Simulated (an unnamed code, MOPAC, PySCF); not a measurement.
## How well does each level of theory give the band gap of cubic BN?

Reference value: 6.2 eV (measured, 300 K, not corrected to a static lattice; as tabulated in arXiv:1206.3780).

```
level (code)                                    value (eV)  cell (Å³/atom)  difference (eV)
----------------------------------------  ----------------  --------------  ---------------
MNDO semi-empirical Hartree-Fock (MOPAC)              9.30            5.91            +3.10
LDA (unnamed code)                               4.36 (indirect)            5.91            -1.84
PBE (unnamed code)                               4.47 (indirect)            5.91            -1.73
PBE-D3(BJ) (unnamed code)                        4.48 (indirect)            5.86            -1.72
r²SCAN+rVV10 (unnamed code)                      4.96 (indirect)            5.86            -1.24
dielectric-dependent PBE hybrid (unnamed code)   6.27 (indirect)            5.91            +0.07
Hartree–Fock (unnamed code)                     13.72 (indirect)            5.91            +7.52
evGW@PBE (PySCF)                                6.83 ± 0.1            5.91            +0.63
QSGW@PBE (PySCF)                                7.00 ± 0.2            5.91            +0.80
```

Leaving aside MNDO semi-empirical Hartree-Fock (MOPAC) (doubt noted below): Once the reference is moved by up to 0.43 eV (a margin picked here for doubts on the reference and the settings, and for temperature and zero-point motion) and values within 0.03 eV count as equal, the nearest can be dielectric-dependent PBE hybrid (+0.07 eV) or evGW@PBE (+0.63 eV). Farthest off among them: Hartree–Fock (+7.52 eV).

Density-functional gaps are differences of (generalised) Kohn–Sham levels of a static lattice; semilocal ones lie below quasiparticle gaps as a rule. Measured gaps hold zero-point and thermal shifts unless a correction is named.  The dielectric-dependent PBE hybrid took an exact-exchange fraction of 0.217 (1/ε∞ as computed). A ± on a computed value is a rough bar: the spread of its extrapolation, a floor set from checks against published values, or a statistical error. MNDO semi-empirical Hartree-Fock (MOPAC): the gap is read on the k mesh or supercell of the run alone and can be too large. MNDO semi-empirical Hartree-Fock (MOPAC): the method was fitted mainly to molecules. MNDO semi-empirical Hartree-Fock (MOPAC): gaps of these semi-empirical methods are Hartree–Fock-like level differences, and their formation enthalpies are fitted 298 K values. Values are at the measured cell; PBE-D3(BJ) at the level's own relaxed cell; r²SCAN+rVV10 at the level's own relaxed cell. Cutoffs and k meshes differ between the levels. The unnamed code's density-functional and Hartree–Fock values are scalar-relativistic unless marked +SOC, with PAW data made under PBE.

Differences are worked out from the printed values.

The unnamed code is a quantum-chemistry and plane-wave program.
